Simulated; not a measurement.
In PBE in a plane-wave PAW code, SnO$_{2}$ in the rutile structure (P4_2/mnm) relaxes to a = 4.828 Å, c = 3.238 Å. Sn has 6 nearest neighbours from 2.09 Å (octahedral); O has 3 nearest neighbours from 2.09 Å (trigonal planar). Against the elements it lies at -1.60 eV/atom, with no fitted shifts.

The Kohn–Sham gap is 0.68 eV (direct). The valence maximum lies at Γ and the conduction minimum at Γ.

Measured, for comparison: a (Å) 4.737 [room temperature; as given in Zenji Hiroi, Progress in Solid State Chemistry (2015), arXiv:1503.02262] against 4.828; c (Å) 3.186 [room temperature; as given in Zenji Hiroi, Progress in Solid State Chemistry (2015), arXiv:1503.02262] against 3.238. The calculation is for a static lattice.

The cell was relaxed with PBE under the symmetry of its start. The references are the lowest solids computed at this level, not always the standard phases (solids in place of the gases). Scalar-relativistic: spin–orbit coupling is off unless named, which matters more the heavier the elements.

Potentials: the earlier of the program's two PAW sets.
